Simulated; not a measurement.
# Si₂ (triplet): correlated methods under varied settings at distance Si1–Si2 = 2.735 Å, part 2 of 2

Gaussian basis; the settings change from run to run. Earlier steps stand in the parts before.

### 6 CCSDT(Q) on ROHF/def2-mTZVP

File in.yaml:

```yaml
crystal:
  periodic: [false, false, false]
  atoms:
    - {symbol: Si, position_ang: [0.000000, 0.000000, 0.000000]}
    - {symbol: Si, position_ang: [0.000000, 0.000000, 2.735000]}
basis:
  gaussian: {orbitals: def2-mTZVP}
magnetization: {spin_polarized: false, initial_magnetization: 2}
correlation: {method: ccsdt_q, electrons: valence, diis_vectors: 2}
scf: {omitted_lower_state_checks: [cluster_reference]}
output: {forces: true}
```

On the command line:

```
> dft run in.yaml --threads 1 --pin off --events-out ev --progress --plain --max-ram 2393MiB
```

Log:

```text
Functional definition: HF
  name "HF"
  cite "Fock, Z. Phys. 61, 126 (1930) doi:10.1007/BF01340294"
  parent pbe
  exchange = exact_x
  correlation = 0
these checks for a lower state are left out or cut short: cluster_reference
623 factors; integrals over basis functions are off by at most 1.6e-7 eV
mean field evaluation 1: about -15719.9591 eV, gradient 4.3e0 eV
mean field evaluation 2: about -15719.9608 eV, gradient 4.3e0 eV
mean field evaluation 4: about -15720.1446 eV, gradient 3.5e-1 eV
mean field evaluation 8: about -15720.1452 eV, gradient 6.9e-3 eV
mean field evaluation 16: about -15720.1452 eV, gradient 1.8e-6 eV
mean field evaluation 32: about -15720.1452 eV, gradient 2.3e-6 eV
mean field evaluation 64: about -15720.3699 eV, gradient 6.2e-1 eV
mean field evaluation 96: about -15719.4919 eV, gradient 2.1e-2 eV
mean field -15720.38343064 eV, -577.7134354173 hartree, gradient 6.9e-7 eV, S^2 2.000000; 17 other end points of the search recorded, 0 dependent functions left out
10 core orbitals not correlated: weight in the atoms' cores, before any rotation towards them, 1.000 or more for the frozen orbitals, at most 0.000 for the correlated occupied ones
reference -15720.38343064 eV, -577.7134354173 hartree; 5, 3 occupied and 29, 31 virtual orbitals, 623 factors
second order -2.98503493 eV of doubles, -0.06609180 eV of singles
cycle   1  -3.61315327 eV  change   -5.6e-1 eV  update   1.1e-1
cycle   2  -4.05225674 eV  change   -4.4e-1 eV  update   6.3e-2
cycle   3  -4.24194584 eV  change   -1.9e-1 eV  update   5.2e-2
cycle   4  -4.31596239 eV  change   -7.4e-2 eV  update   3.7e-2
cycle   5  -4.41886749 eV  change   -1.0e-1 eV  update   3.0e-2
cycle   6  -4.42281757 eV  change   -4.0e-3 eV  update   1.7e-2
cycle   7  -4.44754522 eV  change   -2.5e-2 eV  update   1.3e-2
cycle   8  -4.44774081 eV  change   -2.0e-4 eV  update   7.1e-3
cycle   9  -4.44374509 eV  change    4.0e-3 eV  update   4.6e-3
cycle  10  -4.44379066 eV  change   -4.6e-5 eV  update   3.2e-3
cycle  11  -4.44305593 eV  change    7.3e-4 eV  update   2.0e-3
cycle  12  -4.44401700 eV  change   -9.6e-4 eV  update   1.3e-3
cycle  13  -4.44468689 eV  change   -6.7e-4 eV  update   9.1e-4
cycle  14  -4.44495065 eV  change   -2.6e-4 eV  update   6.8e-4
cycle  15  -4.44470816 eV  change    2.4e-4 eV  update   5.7e-4
cycle  16  -4.44428329 eV  change    4.2e-4 eV  update   5.1e-4
cycle  17  -4.44354778 eV  change    7.4e-4 eV  update   4.1e-4
cycle  18  -4.44255060 eV  change    1.0e-3 eV  update   3.2e-4
cycle  19  -4.44189615 eV  change    6.5e-4 eV  update   2.2e-4
cycle  20  -4.44161672 eV  change    2.8e-4 eV  update   1.6e-4
cycle  21  -4.44147868 eV  change    1.4e-4 eV  update   1.2e-4
cycle  22  -4.44141357 eV  change    6.5e-5 eV  update   9.0e-5
cycle  23  -4.44143373 eV  change   -2.0e-5 eV  update   6.7e-5
cycle  24  -4.44147174 eV  change   -3.8e-5 eV  update   5.4e-5
cycle  25  -4.44152364 eV  change   -5.2e-5 eV  update   4.5e-5
cycle  26  -4.44157007 eV  change   -4.6e-5 eV  update   3.7e-5
cycle  27  -4.44164638 eV  change   -7.6e-5 eV  update   3.3e-5
cycle  28  -4.44170616 eV  change   -6.0e-5 eV  update   2.6e-5
cycle  29  -4.44174250 eV  change   -3.6e-5 eV  update   2.0e-5
cycle  30  -4.44177095 eV  change   -2.8e-5 eV  update   1.6e-5
cycle  31  -4.44178814 eV  change   -1.7e-5 eV  update   1.2e-5
cycle  32  -4.44179055 eV  change   -2.4e-6 eV  update   9.1e-6
cycle  33  -4.44179210 eV  change   -1.5e-6 eV  update   7.4e-6
cycle  34  -4.44179031 eV  change    1.8e-6 eV  update   6.0e-6
cycle  35  -4.44178619 eV  change    4.1e-6 eV  update   5.0e-6
cycle  36  -4.44177860 eV  change    7.6e-6 eV  update   4.3e-6
cycle  37  -4.44177218 eV  change    6.4e-6 eV  update   3.3e-6
cycle  38  -4.44176820 eV  change    4.0e-6 eV  update   2.6e-6
cycle  39  -4.44176293 eV  change    5.3e-6 eV  update   2.2e-6
cycle  40  -4.44175936 eV  change    3.6e-6 eV  update   1.6e-6
cycle  41  -4.44175817 eV  change    1.2e-6 eV  update   1.2e-6
cycle  42  -4.44175736 eV  change    8.0e-7 eV  update   9.8e-7
cycle  43  -4.44175701 eV  change    3.5e-7 eV  update   7.9e-7
cycle  44  -4.44175730 eV  change   -2.9e-7 eV  update   6.4e-7
cycle  45  -4.44175758 eV  change   -2.8e-7 eV  update   5.3e-7
cycle  46  -4.44175813 eV  change   -5.4e-7 eV  update   4.4e-7
cycle  47  -4.44175854 eV  change   -4.1e-7 eV  update   3.6e-7
cycle  48  -4.44175910 eV  change   -5.6e-7 eV  update   3.1e-7
cycle  49  -4.44175975 eV  change   -6.6e-7 eV  update   2.6e-7
cycle  50  -4.44175999 eV  change   -2.3e-7 eV  update   1.9e-7
perturbative correction -0.03440178 eV, -0.0012642420 hartree
the calculation of the forces begins
mean field evaluation 128: about -15720.3818 eV, gradient 1.4e-2 eV
Total energy: -15724.85959240 eV, -577.8779313281 hartree
Atom 0 at     0.000000     0.000000     0.000000 Å, force    -0.000000    -0.000000     2.246101 eV/Å
Atom 1 at     0.000000     0.000000     2.735000 Å, force     0.000000    -0.000000    -2.246101 eV/Å
Dipole moment:     0.000000     0.000000     0.000000 e Å
Checks for a lower state left out: cluster_reference
```

Wall time 88 s (1 thread of Arm Neoverse V1, shared host); peak memory 0.84 GiB.

From the report: correlation -4.4762 eV; T1 0.124; largest double amplitude 0.26.

### 7 All runs side by side

Where basis and cores are those of an earlier FCI/6-31G run (-15721.8728 eV), and the records show the same count of frozen orbitals and kind of state, the miss against it is given; a blank cell means that this couldn't be shown. † marks a result that the program doubts.

```
                      level         correlated  functions  energy (eV)  from FCI (meV)   time
      NEVPT2(6,4)/cc-pVDZ †  outside noble gas         36  -15723.7147                  2.1 s
      MP2 on ROHF/def2-SVPD  outside noble gas         48  -15719.0084                  6.5 s
         HF (UHF)/def2-SVPD                            48  -15715.6223                  3.1 s
       BCCD on ROHF/6-31G †            valence         26  -15721.6607           212.1  5.5 s
CCSDT(Q) on ROHF/def2-mTZVP            valence         44  -15724.8596                   88 s
```

### 8 Summary of results

What follows sums up all 2 parts.

```
quantity                              value
    runs                                  5
quickest       NEVPT2(6,4)/cc-pVDZ †, 2.1 s
 slowest  CCSDT(Q) on ROHF/def2-mTZVP, 88 s
```

Total energies in different bases, with other cores or another treatment of relativity can't be set against each other. CCSDT(Q) on ROHF/def2-mTZVP took 42 times as long as NEVPT2(6,4)/cc-pVDZ †; the jobs differ in more than the method.
